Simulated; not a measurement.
Chalcopyrite AgGaSe2 was calculated with PBE-D4 (PAW).

Settings: plane-wave cutoff 520 eV, 8×8×8 k mesh, Fermi–Dirac smearing 0.01 eV, no spin polarisation, scalar-relativistic PAW data made under PBE.

Properties against volume:

Shape and atoms are relaxed at each volume.

```json
[
 {"V (Å³/atom)": "23.561", "P (GPa)": "2.61", "direct gap at Γ (eV)": "0.443", "c (Å)": "10.792", "a (Å)": "5.910"},
 {"V (Å³/atom)": "24.052", "P (GPa)": "1.23", "direct gap at Γ (eV)": "0.386", "c (Å)": "10.914", "a (Å)": "5.938"},
 {"V (Å³/atom)": "24.543", "P (GPa)": "0.00", "direct gap at Γ (eV)": "0.332", "c (Å)": "11.023", "a (Å)": "5.969"},
 {"V (Å³/atom)": "25.033", "P (GPa)": "-1.10", "direct gap at Γ (eV)": "0.282", "c (Å)": "11.112", "a (Å)": "6.004"},
 {"V (Å³/atom)": "25.524", "P (GPa)": "-2.08", "direct gap at Γ (eV)": "0.236", "c (Å)": "11.209", "a (Å)": "6.036"}
]
```

A straight line through the gaps at Γ against ln V gives a volume deformation potential dE_g(Γ)/d ln V of -2.6 eV: the gap at Γ widens under compression.

Measured, for comparison: band gap 1.83 eV (temperature not stated, not corrected to a static lattice, direct or pseudo-direct at Γ; as tabulated in Ghosh et al. (2024), arXiv:2401.16805).

Spin–orbit coupling is not included.

The program is a first-principles code.
